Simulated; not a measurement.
# BH₂+ (triplet): one geometry, many settings at angle H2–B1–H3 = 139.8°, part 2 of 2

Gaussian basis; the settings change from run to run.

## 7. BCCD on UHF/cc-pVTZ-DK

Contents of in.yaml:

```yaml
crystal:
  periodic: [false, false, false]
  atoms:
    - {symbol: B, position_ang: [0.000000, 0.000000, -0.069720]}
    - {symbol: H, position_ang: [0.000000, 1.212259, 0.373904]}
    - {symbol: H, position_ang: [0.000000, -1.212259, 0.373904]}
basis:
  gaussian: {orbitals: cc-pVTZ-DK}
total_charge: 1
magnetization: {spin_polarized: true, initial_magnetization: 2}
hamiltonian: {pseudopotentials: {relativity: none}}
correlation: {method: bccd, electrons: all}
accuracy: high
output: {forces: true}
```

Run with:

```bash
$ dft run in.yaml --threads 1 --pin off --events-out ev --progress --plain --max-ram 2393MiB
```

Log:

```text
Functional definition: HF
  name "HF"
  cite "Fock, Z. Phys. 61, 126 (1930) doi:10.1007/BF01340294"
  parent pbe
  exchange = exact_x
  correlation = 0
858 factors; integrals over basis functions are off by at most 2.7e-9 eV
mean field evaluation 1: about -687.3857 eV, gradient 7.3e0 eV
mean field evaluation 2: about -687.3873 eV, gradient 7.3e0 eV
mean field evaluation 4: about -688.0717 eV, gradient 7.9e-1 eV
mean field evaluation 8: about -688.0866 eV, gradient 2.8e-3 eV
mean field evaluation 16: about -688.0828 eV, gradient 2.7e-1 eV
mean field evaluation 32: about -686.9618 eV, gradient 3.6e-1 eV
mean field evaluation 64: about -684.6990 eV, gradient 4.0e-3 eV
mean field evaluation 96: about -688.0866 eV, gradient 7.1e-3 eV
mean field -688.08659316 eV, -25.2867158967 hartree, gradient 3.8e-8 eV, S^2 2.032083; 7 other end points of the search recorded, 0 dependent functions left out
determinant -688.08659316 eV, -25.2867158967 hartree, with singles and doubles -690.40176290 eV, -25.3717968156 hartree
determinant -686.95598428 eV, -25.2451667867 hartree, with singles and doubles -689.47815772 eV, -25.3378549511 hartree
determinant -684.69903381 eV, -25.1622253867 hartree, with singles and doubles -687.39353120 eV, -25.2612463395 hartree
reference -688.08659316 eV, -25.2867158967 hartree; 4, 2 occupied and 54, 56 virtual orbitals, 858 factors
second order -1.74079677 eV of doubles, -0.00000000 eV of singles
cycle   1  -2.25664980 eV  change   -2.6e-1 eV  update   2.0e-2
cycle   2  -2.26383043 eV  change   -7.2e-3 eV  update   5.9e-3
cycle   3  -2.26634756 eV  change   -2.5e-3 eV  update   2.7e-3
cycle   4  -2.26784954 eV  change   -1.5e-3 eV  update   1.1e-3
cycle   5  -2.26789475 eV  change   -4.5e-5 eV  update   4.0e-4
cycle   6  -2.26781631 eV  change    7.8e-5 eV  update   1.4e-4
cycle   7  -2.26779148 eV  change    2.5e-5 eV  update   4.8e-5
cycle   8  -2.26778156 eV  change    9.9e-6 eV  update   1.8e-5
cycle   9  -2.26777736 eV  change    4.2e-6 eV  update   5.8e-6
cycle  10  -2.26777665 eV  change    7.2e-7 eV  update   1.8e-6
cycle  11  -2.26777627 eV  change    3.7e-7 eV  update   5.7e-7
cycle  12  -2.26777619 eV  change    8.2e-8 eV  update   1.9e-7
cycle  13  -2.26777619 eV  change    6.2e-9 eV  update   6.2e-8
cycle  14  -2.26777619 eV  change   -9.6e-9 eV  update   2.5e-8
cycle  15  -2.26777626 eV  change   -6.7e-8 eV  update   6.7e-8
cycle  16  -2.26777630 eV  change   -3.9e-8 eV  update   3.1e-8
cycle  17  -2.26777632 eV  change   -1.7e-8 eV  update   1.0e-8
cycle  18  -2.26777632 eV  change   -1.4e-9 eV  update   3.2e-9
cycle  19  -2.26777632 eV  change   1.1e-10 eV  update   1.0e-9
cycle  20  -2.26777632 eV  change   3.5e-10 eV  update  3.5e-10
the calculation of the forces begins
WARN: the results are in doubt because the basis set is contracted for relativity, which is off
Total energy: -690.35436948 eV, -25.3700551393 hartree
Atom 0 at     0.000000     0.000000    -0.069720 Å, force     0.000000    -0.000000    -2.882244 eV/Å
Atom 1 at     0.000000     1.212259     0.373904 Å, force    -0.000000     0.034170     1.441122 eV/Å
Atom 2 at     0.000000    -1.212259     0.373904 Å, force    -0.000000    -0.034170     1.441122 eV/Å
Dipole moment:    -0.000000     0.000000     0.189049 e Å
In doubt: the basis set is contracted for relativity, which is off
```

It took 13 s on 1 thread of Arm Neoverse V2, shared host; peak memory 0.51 GiB.

From the report: ⟨S²⟩ of the determinant 2.032 (pure triplet: 2.00); correlation -2.2678 eV; largest double amplitude 0.08. Mind the lines of doubt at the end of the log.

## 8. CCSD(T) on ROHF/6-31G*

Contents of in.yaml:

```yaml
crystal:
  periodic: [false, false, false]
  atoms:
    - {symbol: B, position_ang: [0.000000, 0.000000, -0.069720]}
    - {symbol: H, position_ang: [0.000000, 1.212259, 0.373904]}
    - {symbol: H, position_ang: [0.000000, -1.212259, 0.373904]}
basis:
  gaussian: {orbitals: "6-31G*"}
total_charge: 1
magnetization: {spin_polarized: false, initial_magnetization: 2}
correlation: {method: ccsd_t, electrons: outside_noble_gas}
output: {forces: true}
```

Launched as before.

Log:

```text
Functional definition: HF
  name "HF"
  cite "Fock, Z. Phys. 61, 126 (1930) doi:10.1007/BF01340294"
  parent pbe
  exchange = exact_x
  correlation = 0
203 factors; integrals over basis functions are off by at most 8.4e-4 eV
mean field evaluation 1: about -687.0689 eV, gradient 7.2e0 eV
mean field evaluation 2: about -687.0713 eV, gradient 7.2e0 eV
mean field evaluation 4: about -687.5382 eV, gradient 5.2e-1 eV
mean field evaluation 8: about -687.5432 eV, gradient 4.2e-4 eV
mean field evaluation 16: about -687.5475 eV, gradient 1.7e-1 eV
mean field evaluation 32: about -687.5432 eV, gradient 1.5e-2 eV
mean field evaluation 64: about -687.4783 eV, gradient 1.6e0 eV
mean field evaluation 96: about -686.4825 eV, gradient 2.7e-2 eV
mean field evaluation 128: about -684.3334 eV, gradient 6.5e-3 eV
mean field evaluation 160: about -684.2951 eV, gradient 2.5e0 eV
mean field -687.54840417 eV, -25.2669378163 hartree, gradient 1.3e-6 eV, S^2 2.000000; 11 other end points of the search recorded, 0 dependent functions left out
mean field evaluation 192: about -687.6557 eV, gradient 1.5e0 eV
determinant -687.54840417 eV, -25.2669378163 hartree, with singles and doubles -689.34996294 eV, -25.3331438797 hartree
determinant -687.54322101 eV, -25.2667473387 hartree, with singles and doubles -689.37142511 eV, -25.3339326002 hartree
determinant -686.48301500 eV, -25.2277854864 hartree, with singles and doubles -688.35107153 eV, -25.2964352977 hartree
determinant -684.33336618 eV, -25.1487873492 hartree, with singles and doubles -686.28913413 eV, -25.2206604959 hartree
determinant -687.54840417 eV, -25.2669378163 hartree, with singles and doubles -689.37147618 eV, -25.3339344767 hartree
determinant -687.54322101 eV, -25.2667473387 hartree, with singles and doubles -689.37418958 eV, -25.3340341926 hartree
determinant -687.54840417 eV, -25.2669378163 hartree, with singles and doubles -689.37195396 eV, -25.3339520349 hartree
determinant -687.54322101 eV, -25.2667473387 hartree, with singles and doubles -689.37448956 eV, -25.3340452165 hartree
mean field evaluation 224: about -687.5390 eV, gradient 4.9e-2 eV
1 core orbitals not correlated: weight in the atoms' cores, before any rotation towards them, 1.000 or more for the frozen orbitals, at most 0.000 for the correlated occupied ones
reference -687.54322101 eV, -25.2667473387 hartree; 3, 1 occupied and 15, 17 virtual orbitals, 203 factors
second order -1.24253805 eV of doubles, -0.11221748 eV of singles
cycle   1  -1.65574702 eV  change   -3.3e-1 eV  update   4.9e-2
cycle   2  -1.81593734 eV  change   -1.6e-1 eV  update   2.1e-2
cycle   3  -1.82831950 eV  change   -1.2e-2 eV  update   6.8e-3
cycle   4  -1.83197675 eV  change   -3.7e-3 eV  update   2.1e-3
cycle   5  -1.83096858 eV  change    1.0e-3 eV  update   6.7e-4
cycle   6  -1.83125876 eV  change   -2.9e-4 eV  update   2.9e-4
cycle   7  -1.83132252 eV  change   -6.4e-5 eV  update   1.2e-4
cycle   8  -1.83124481 eV  change    7.8e-5 eV  update   3.5e-5
cycle   9  -1.83128108 eV  change   -3.6e-5 eV  update   1.2e-5
cycle  10  -1.83126860 eV  change    1.2e-5 eV  update   3.6e-6
cycle  11  -1.83126851 eV  change    9.0e-8 eV  update   9.8e-7
cycle  12  -1.83126912 eV  change   -6.1e-7 eV  update   3.3e-7
perturbative correction -0.02806109 eV, -0.0010312259 hartree
WARN: these amplitudes may be one of several solutions (largest doubles amplitude 0.09, level shift 0.63 eV)
the calculation of the forces begins
Total energy: -689.40255121 eV, -25.3350764633 hartree
Atom 0 at     0.000000     0.000000    -0.069720 Å, force    -0.000000     0.000000    -3.068443 eV/Å
Atom 1 at     0.000000     1.212259     0.373904 Å, force    -0.000000     0.050407     1.534222 eV/Å
Atom 2 at     0.000000    -1.212259     0.373904 Å, force    -0.000000    -0.050407     1.534222 eV/Å
Dipole moment:    -0.000000    -0.000000     0.200511 e Å
```

It took 0.46 s on 1 thread of Arm Neoverse V2, shared host.

From the report: correlation -1.8593 eV; T1 0.026; largest double amplitude 0.09. The report flags that the cluster equations may have other roots.

## 9. CCSDT/def2-SVP

Contents of in.yaml:

```yaml
crystal:
  periodic: [false, false, false]
  atoms:
    - {symbol: B, position_ang: [0.000000, 0.000000, -0.069720]}
    - {symbol: H, position_ang: [0.000000, 1.212259, 0.373904]}
    - {symbol: H, position_ang: [0.000000, -1.212259, 0.373904]}
basis:
  gaussian: {orbitals: def2-SVP}
total_charge: 1
magnetization: {spin_polarized: true, initial_magnetization: 2}
hamiltonian: {xc: {name: B3LYP}}
correlation: {method: ccsdt, electrons: outside_noble_gas}
scf: {lower_state_search: off}
```

The command is unchanged.

Log:

```text
Functional definition: B3LYP
  name "B3LYP"
  cite "Stephens, Devlin, Chabalowski & Frisch, J. Phys. Chem. 98, 11623 (1994) doi:10.1021/j100096a001"
  cite "Becke, Phys. Rev. A 38, 3098 (1988) doi:10.1103/PhysRevA.38.3098"
  cite "Lee, Yang & Parr, Phys. Rev. B 37, 785 (1988) doi:10.1103/PhysRevB.37.785"
  cite "Vosko, Wilk & Nusair, Can. J. Phys. 58, 1200 (1980) doi:10.1139/p80-159"
  parameter a0 = 0.2
  parameter ax = 0.72
  parameter ac = 0.81
  exchange = (1 - a0 - ax)*slater_x + ax*b88_x + a0*exact_x
  correlation = (1 - ac)*vwn_rpa_c + ac*lyp_c
these checks for a lower state are left out or cut short: stability, starts, cluster_reference, orbital_swaps, neighbouring_geometries, increment
411 factors; integrals over basis functions are off by at most 2.5e-7 eV
mean field evaluation 1: about -691.2008 eV, gradient 6.2e0 eV
mean field evaluation 2: about -691.2000 eV, gradient 6.2e0 eV
mean field evaluation 4: about -691.5741 eV, gradient 2.8e-1 eV
mean field evaluation 8: about -691.5753 eV, gradient 1.1e-3 eV
mean field -691.57526747 eV, -25.4149223130 hartree, gradient 2.5e-6 eV, S^2 2.005912; 0 other end points of the search recorded, 0 dependent functions left out
1 core orbitals not correlated: weight in the atoms' cores, before any rotation towards them, 1.000 or more for the frozen orbitals, at most 0.000 for the correlated occupied ones
reference -687.17124527 eV, -25.2530774821 hartree; 3, 1 occupied and 20, 22 virtual orbitals, 411 factors
second order -1.32984580 eV of doubles, -0.05559928 eV of singles
cycle   1  -1.68873961 eV  change   -3.1e-1 eV  update   4.9e-2
cycle   2  -1.87982824 eV  change   -1.9e-1 eV  update   2.4e-2
cycle   3  -1.89601606 eV  change   -1.6e-2 eV  update   7.3e-3
cycle   4  -1.90008949 eV  change   -4.1e-3 eV  update   2.4e-3
cycle   5  -1.89905781 eV  change    1.0e-3 eV  update   9.8e-4
cycle   6  -1.89916620 eV  change   -1.1e-4 eV  update   3.8e-4
cycle   7  -1.89943111 eV  change   -2.6e-4 eV  update   1.6e-4
cycle   8  -1.89932237 eV  change    1.1e-4 eV  update   5.5e-5
cycle   9  -1.89930659 eV  change    1.6e-5 eV  update   1.6e-5
cycle  10  -1.89931648 eV  change   -9.9e-6 eV  update   4.8e-6
cycle  11  -1.89931635 eV  change    1.2e-7 eV  update   1.9e-6
cycle  12  -1.89931546 eV  change    9.0e-7 eV  update   6.9e-7
cycle  13  -1.89931547 eV  change   -1.5e-8 eV  update   2.3e-7
WARN: these amplitudes may be one of several solutions (largest doubles amplitude 0.09, level shift 0.17 eV)
Total energy: -689.07056074 eV, -25.3228760384 hartree
Checks for a lower state left out: stability, starts, cluster_reference, orbital_swaps, neighbouring_geometries, increment
```

Run time: 0.76 s. Hardware: 1 thread of Arm Neoverse V2, shared host.

From the report: ⟨S²⟩ of the determinant 2.006 (pure triplet: 2.00); correlation -1.8993 eV; T1 0.012; largest double amplitude 0.09. The orbitals are Kohn-Sham ones, so correlation energy and T1 don't compare with those on Hartree-Fock orbitals. The report flags that the cluster equations may have other roots.

## 10. CISDT/6-31G

Contents of in.yaml:

```yaml
crystal:
  periodic: [false, false, false]
  atoms:
    - {symbol: B, position_ang: [0.000000, 0.000000, -0.069720]}
    - {symbol: H, position_ang: [0.000000, 1.212259, 0.373904]}
    - {symbol: H, position_ang: [0.000000, -1.212259, 0.373904]}
basis:
  gaussian: {orbitals: 6-31G}
total_charge: 1
magnetization: {spin_polarized: false, initial_magnetization: 2}
hamiltonian: {pseudopotentials: {relativity: scalar}}
correlation: {active_space: {ras: {orbitals: [1, 2, 9], electrons: 4, max_holes: 3, max_particles: 3}, fixed_orbitals: true}}
```

Same command.

Log:

```text
Functional definition: HF
  name "HF"
  cite "Fock, Z. Phys. 61, 126 (1930) doi:10.1007/BF01340294"
  parent pbe
  exchange = exact_x
  correlation = 0
190 factors; integrals over basis functions are off by at most 3.1e-4 eV
mean field evaluation 1: about -686.9962 eV, gradient 6.8e0 eV
mean field evaluation 2: about -686.9968 eV, gradient 6.8e0 eV
mean field evaluation 4: about -687.4569 eV, gradient 4.8e-1 eV
mean field evaluation 8: about -687.4610 eV, gradient 1.5e-4 eV
mean field evaluation 16: about -686.4196 eV, gradient 1.3e-4 eV
mean field evaluation 32: about -687.2259 eV, gradient 2.4e0 eV
mean field -687.46097801 eV, -25.2637249639 hartree, gradient 1.4e-6 eV, S^2 2.000000; 8 other end points of the search recorded, 0 dependent functions left out
reference -687.46097801 eV, -25.2637249639 hartree; 4, 2 occupied and 9, 11 virtual orbitals, 190 factors
state -688.89335544 eV, -25.3163638637 hartree
Total energy: -688.89335544 eV, -25.3163638637 hartree
Relativity: scalar
```

It took 0.21 s on 1 thread of Arm Neoverse V2, shared host.

From the report: 912 determinants.

## 11. The runs in one table

 † marks a result that the program doubts.

```
                                                                     level         correlated  functions  energy (eV)    time
                                                         CASCI(4,7)/6-31G*                            19    -688.2959  0.09 s
                                                   CCSDTQ on ROHF/STO-3G †  outside noble gas          7    -680.3403   1.8 s
              MRCISD+Q(4,5)/6-31G (mean of several states, relativity set)  outside noble gas         13    -687.8161  0.39 s
                                                   BCCD on ROHF/def2-SVP †  outside noble gas         24    -689.0374  0.64 s
MRCISD+Q(4,4)/6-31G* (excited root 1 of an average, beside a point charge)                all         19    -686.3783  0.34 s
                                                  BCCD on UHF/cc-pVTZ-DK †                all         58    -690.3544    13 s
                                                  CCSD(T) on ROHF/6-31G* †  outside noble gas         19    -689.4026  0.46 s
                                      CCSDT/def2-SVP (on B3LYP orbitals) †  outside noble gas         24    -689.0706  0.76 s
                                              CISDT/6-31G (relativity set)  outside noble gas         13    -688.8934  0.21 s
```

## 12. Results

This closing draws on all 2 parts.

| quantity | value |
| --- | --- |
| runs | 9 |
| quickest | CASCI(4,7)/6-31G*, 0.09 s |
| slowest | BCCD on UHF/cc-pVTZ-DK †, 13 s |

In words: Total energies in different bases, with other cores or another treatment of relativity can't be set against each other. BCCD on UHF/cc-pVTZ-DK † took 139 times as long as CASCI(4,7)/6-31G*; the jobs differ in more than the method.
